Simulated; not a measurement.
According to the unnamed program at the PBE level (PAW), Cs in the bcc (W type) structure (Im-3m) relaxes to a = 6.163 Å. Cs has 8 nearest neighbours from 5.34 Å (cubic).

Electronic character: metallic (no gap). Gap from PBE with spin–orbit coupling: none (metallic).

The bulk modulus is 1.9 GPa.

Measured, for comparison: a (Å) 6.039 [static lattice; 0 K; as given in Gábor I. Csonka, John P. Perdew, Adrienn Ruzsinszky et al., Physical Review B (2009), arXiv:0903.4037] against 6.163; B₀ (GPa) 2.1 [static lattice; 0 K; as given in H. Levämäki, M. P. J. Punkkinen, K. Kokko et al., Physical Review B (2014), arXiv:1402.3671] against 1.9. The calculation is for a static lattice.

Symmetry was held in the PBE relaxation. Scalar-relativistic: spin–orbit coupling is off unless named, which matters more the heavier the elements.

Potentials: the earlier of the program's two PAW sets.
